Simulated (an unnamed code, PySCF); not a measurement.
For rock-salt LiF, LDA (unnamed code, PAW) gives:

| Item | Value |
|---|---|
| lattice constant a | 3.909 Å |
| bulk modulus | 86.8 GPa |
| cohesive energy | 4.93 eV/atom |

What does MP2 (GTH pseudopotentials with an all-electron correction, Gaussian basis, Li 1s left out of the correlation; PySCF) give for the same quantities?


- lattice constant a: 4.033 Å (increases by 3.2 %)
- bulk modulus: 67.7 GPa (decreases by 22 %)
- cohesive energy: 4.58 eV/atom (drops by 0.35 eV/atom)

For comparison: lattice constant a 3.972 Å (measured, static lattice: zero-point anharmonic expansion removed, our sources range from 3.964 to 3.974; as tabulated in Mejia-Rodriguez and Trickey (2018), arXiv:1807.09216); bulk modulus 76.3 GPa (measured, 0 K value with the zero-point phonon effect removed; as tabulated in Mejia-Rodriguez and Trickey (2018), arXiv:1807.09216); cohesive energy 4.46 eV/atom (measured, static lattice: zero-point vibration energy added; as tabulated in Mejia-Rodriguez and Trickey (2018), arXiv:1807.09216).

Changes are worked out from the printed values. The MP2 values are uncertain by about 0.02 Å, 2.7 GPa and 0.12 eV/atom, not counting what correlating Li 1s would change.

Unless a cell is named, each level is at its own relaxed cell (LDA 7.47, MP2 8.20 Å³/atom).

The unnamed code's density-functional and Hartree–Fock values are scalar-relativistic unless marked +SOC, with PAW data made under PBE.
